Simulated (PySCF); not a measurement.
**One shape, several levels: C4H4N2 (pyrazine)**

Aim: a comparison of 5 runs (BLYP/cc-pVDZ, PBE/cc-pVDZ, SVWN5/cc-pVDZ, revPBE/cc-pVDZ, CCSD(T)/cc-pVDZ) of C4H4N2 (pyrazine). 

Program for the calculation: PySCF 2.14.0.

1 further run of the same task is left out (set aside as unsound or not needed).

**Experimental background.**

Pyrazine is a planar aromatic ring with two nitrogen atoms opposite each other, whose lone pairs (n) lie in the ring plane and whose π orbitals extend above and below it.

X-ray absorption of the vapour probes the empty orbitals from the 1s levels. At the carbon K-edge, the ground state has pre-edge peaks at 285.3 eV (1s → 1π*) and 285.8 eV (1s → 2π*), a σ*/Rydberg shoulder near 288.2 eV and a 3π* peak near 289.1 eV [2]. At the nitrogen K-edge, the 1π* and 3π* peaks lie at 398.7 and 402.9 eV [2]. The pre-edge positions come from earlier synchrotron work, to which the energy scale was aligned [2]. The 1π*–3π* separations, 3.8 eV for carbon and 4.2 eV for nitrogen, are unaffected by a uniform offset. A non-relativistic calculation should place the absolute energies too low, by roughly 0.1 eV for carbon and 0.2 eV for nitrogen.

Excitation at 266 nm opens vacancies in the π and n orbitals, giving transient bands assigned with the help of calculated spectra [2]:

- **¹B₂u (ππ*):** C 1s → π at 281.4 eV, seen only in about the first 50 fs [2].
- **¹B₃u (nπ*):** C 1s → π* at 287.2 eV; N 1s → n, 1π* and 3π* near 395.3, 397.6 and 401 eV [2].
- **¹Au (nπ*):** C 1s → π* at 284.2 eV; N 1s → n and 1π* at about 396.4 and 399.5 eV [2].

A carbon 1s → n band centred at 282.2 eV, initially broad, is shared by both nπ* states [2]. These bands belong to moving molecules, so a spectrum computed at one fixed geometry is not their direct counterpart.

The ring mode Q6a in S₁ (¹B₃u) appears as quantum beats in time-resolved photoelectron imaging of a molecular beam. Their Fourier transform gives 560 ± 40 cm⁻¹ for pyrazine-h4 and 550 ± 40 cm⁻¹ for pyrazine-d4, assigned by agreement with the known S₁ frequencies [1]. The difference lies well within the uncertainties and does not determine the isotope shift.

Sources

[1] "Ultrafast Internal Conversion of Aromatic Molecules Studied by Photoelectron Spectroscopy using Sub-20 fs Laser Pulses" (2014, doi:10.3390/molecules19022410)
[2] "Electronic dynamics created at conical intersections and its dephasing in aqueous solution" (2024, doi:10.1038/s41567-024-02703-w)

The runs below aren't set against these values.

### Step 1. Starting point

C4H4N2 has 10 atoms, charge 0, and is taken as a singlet. As SMILES, `c1cnccn1`. The C1–H7 distance was set to 2.389 Å, away from the relaxed value. At this shape a bond of the SMILES string is far longer than usual.

Bond lengths: C1–C2 1.388 Å, C2–N3 1.327 Å, N3–C4 1.327 Å, C4–C5 1.388 Å, C1–N6 1.327 Å, C5–N6 1.327 Å, C2–H8 1.086 Å, C4–H9 1.086 Å, C5–H10 1.086 Å. Some angles: C1–C2–N3 122.0°, C2–C1–N6 122.0°, C2–N3–C4 116.1°, N3–C4–C5 122.0°, C4–C5–N6 122.0°, C1–N6–C5 116.1°, C1–C2–H8 120.8°, N3–C2–H8 117.2°, N3–C4–H9 117.2°, C5–C4–H9 120.8°. A long bond or contact: C2–C5 2.645 Å.

### Step 2. A single-point energy at BLYP/cc-pVDZ (run 1)

run.py reads:

```python
from pyscf import gto, dft

system = gto.M(
    atom=[
    ('C', (0.026840, -0.005821, -0.019601)),
    ('C', (-0.948360, -0.275221, 0.931199)),
    ('N', (-1.422360, 0.665779, 1.737299)),
    ('C', (-0.909760, 1.879379, 1.581299)),
    ('C', (0.065440, 2.148779, 0.630599)),
    ('N', (0.539540, 1.207779, -0.175501)),
    ('H', (0.851400, -1.732600, -1.450700)),
    ('H', (-1.355160, -1.276121, 1.042799)),
    ('H', (-1.284560, 2.664279, 2.231799)),
    ('H', (0.472240, 3.149679, 0.518899)),
],
    verbose=4,
    basis='cc-pvdz',
    max_memory=1860,
    spin=0,
)

mf = dft.RKS(system)
mf.xc = 'blyp'
mf.conv_tol = 1e-10
mf.grids.level = 5
mf.kernel()
if not mf.converged:
    mf = mf.newton().run(mf.mo_coeff, mf.mo_occ)

e_final = mf.e_tot
print('E = %.10f Eh' % e_final)
```

Started as:

```bash
$ OMP_NUM_THREADS=1 python run.py
```

The log of the run:

```text
PySCF version 2.14.0

[... 90 lines left out ...]
converged SCF energy = -264.08369339648
E = -264.0836933965 Eh
```

Run time: 37 s. Hardware: 1 thread of Intel Xeon at 2.70GHz, shared host; peak memory 0.54 GiB.

### Step 3. A single-point energy at PBE/cc-pVDZ (run 2)

job.py reads:

```python
from pyscf import gto, dft

mol = gto.M(
    atom='''
C      0.026840    -0.005821    -0.019601
C     -0.948360    -0.275221     0.931199
N     -1.422360     0.665779     1.737299
C     -0.909760     1.879379     1.581299
C      0.065440     2.148779     0.630599
N      0.539540     1.207779    -0.175501
H      0.851400    -1.732600    -1.450700
H     -1.355160    -1.276121     1.042799
H     -1.284560     2.664279     2.231799
H      0.472240     3.149679     0.518899
''',
    charge=0,
    basis='cc-pvdz',
    verbose=3,
    max_memory=1860,
)

mf = dft.RKS(mol)
mf.xc = 'pbe'
mf.grids.level = 5
mf.conv_tol = 1e-10
mf.kernel()
if not mf.converged:
    mf = mf.newton().run(mf.mo_coeff, mf.mo_occ)

e_tot = mf.e_tot
print('E(%s) = %.9f' % ('PBE', e_tot))
```

Started as:

```bash
$ OMP_NUM_THREADS=1 python job.py
```

The log of the run:

```text
converged SCF energy = -263.854717329213
E(PBE) = -263.854717329
```

Wall time 40 s (1 thread of Intel Xeon at 2.70GHz, shared host); peak memory 0.54 GiB.

Runs 3 to 4 aren't shown in full; the table further down has their settings and results.

### Step 4. The energy at CCSD(T)/cc-pVDZ (run 5)

job.py reads:

```python
from pyscf import gto, scf, cc

mol = gto.Mole()
mol.atom = [
    ('C', (0.026840, -0.005821, -0.019601)),
    ('C', (-0.948360, -0.275221, 0.931199)),
    ('N', (-1.422360, 0.665779, 1.737299)),
    ('C', (-0.909760, 1.879379, 1.581299)),
    ('C', (0.065440, 2.148779, 0.630599)),
    ('N', (0.539540, 1.207779, -0.175501)),
    ('H', (0.851400, -1.732600, -1.450700)),
    ('H', (-1.355160, -1.276121, 1.042799)),
    ('H', (-1.284560, 2.664279, 2.231799)),
    ('H', (0.472240, 3.149679, 0.518899)),
]
mol.charge = 0
mol.basis = 'cc-pvdz'
mol.verbose = 3
mol.spin = 0
mol.max_memory = 1860
mol.build()

myscf = scf.RHF(mol)
myscf.conv_tol = 1e-10
myscf.kernel()
if not myscf.converged:
    myscf = myscf.newton().run(myscf.mo_coeff, myscf.mo_occ)

mycc = cc.CCSD(myscf, frozen=6)
mycc.kernel()
e_t = mycc.ccsd_t()
etot = mycc.e_tot + e_t
print('E = %.10f Eh' % etot)
```

Started as:

```bash
$ OMP_NUM_THREADS=1 python job.py
```

The log of the run:

```text
converged SCF energy = -262.484024403772
E(CCSD) = -263.3951891992315  E_corr = -0.9111647954597202
CCSD(T) correction = -0.0517798016640797
E = -263.4469690009 Eh
```

It took 84 s on 1 thread of Intel Xeon at 2.70GHz, shared host; peak memory 0.79 GiB.

### Step 5. The series

| run | level | integration grid | frozen core orbitals | energy (Eh) | dipole moment (D) of the reference | HOMO energy (eV) | LUMO energy (eV) | wall time |
| --- | --- | --- | --- | --- | --- | --- | --- | --- |
| 1 | BLYP/cc-pVDZ | 5 | – | -264.083693 | 2.76 | -5.60 | -3.68 | 37 s |
| 2 | PBE/cc-pVDZ | 5 | – | -263.854717 | 2.66 | -5.73 | -3.78 | 40 s |
| 3 | SVWN5/cc-pVDZ | 5 | – | -261.872486 | 2.40 | -5.79 | -3.82 | 20 s |
| 4 | revPBE/cc-pVDZ | 5 | – | -264.111164 | 2.75 | -5.70 | -3.76 | 37 s |
| 5 | CCSD(T)/cc-pVDZ | – | 6 | -263.446969 | 2.29 | -9.32 | -0.02 | 84 s |

### Step 6. Outcome

```
                                          quantity          value
                               run 5: total energy  -263.44697 Eh
       run 5: dipole moment (Hartree–Fock density)         2.29 D
        run 5: HOMO energy (Hartree–Fock orbitals)       -9.32 eV
        run 5: LUMO energy (Hartree–Fock orbitals)       -0.02 eV
      run 5: HOMO–LUMO gap (Hartree–Fock orbitals)        9.30 eV
run 5: correlation energy (6 core orbitals frozen)     -962.9 mEh
                             run 5: (T) correction     -51.78 mEh
                              run 5: T1 diagnostic          0.019
```

In words: Over runs 1, 2, 3, 4 the dipole moment (its size) runs from 2.40 D (SVWN5/cc-pVDZ) to 2.76 D (BLYP/cc-pVDZ). Over runs 1, 2, 3, 4 the HOMO–LUMO gap runs from 1.92 eV (BLYP/cc-pVDZ) to 1.96 eV (SVWN5/cc-pVDZ). Totals of different functionals can't be ranked against each other. In runs 1, 2, 3, 4, 5 a closed-shell determinant meets a far-stretched bond, which it describes badly. All runs together took 3.6 min, the longest 84 s.
